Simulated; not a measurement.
Property card for SrMg

These are results of DFT PBEsol, scalar-relativistic, plane waves, PAW, not measurements.

Cutoff 420 eV; k points 10×10×10 on the computed 2-atom cell (Γ-centred); Gaussian smearing, width 0.10 eV; no spin polarisation.

The structure is relaxed at this level of theory with its symmetry kept. Whether it is the stable form of this composition wasn't checked.

```xyz
2
Lattice="4.1287 0.0000 0.0000 0.0000 4.1287 0.0000 0.0000 0.0000 4.1287" Properties=species:S:1:pos:R:3 pbc="T T T"
Sr    2.0644    2.0644    2.0644
Mg    0.0000    0.0000    0.0000
```

(1) Formation energy from the elements' standard states (uncorrected)?

(2) Density of states at the Fermi level?

(3) Bulk modulus?

(4) Its pressure derivative?

(5) Bader charges (e)?

Results:

(1) -0.066 eV/atom.

(2) 1.82 states/eV per cell.

(3) 20.8 GPa.

(4) 3.2.

(5) Sr (1 in the cell) 0.94, Mg (1 in the cell) -0.94.

Cost: 11 of the runs behind this took 0.89 to 17 s of wall time each (median 3.3 s), on 1 to 4 threads of Arm Neoverse V1 or Arm Neoverse V2 (where recorded). Some hosts were shared, so the times are rough. The program was a development build.
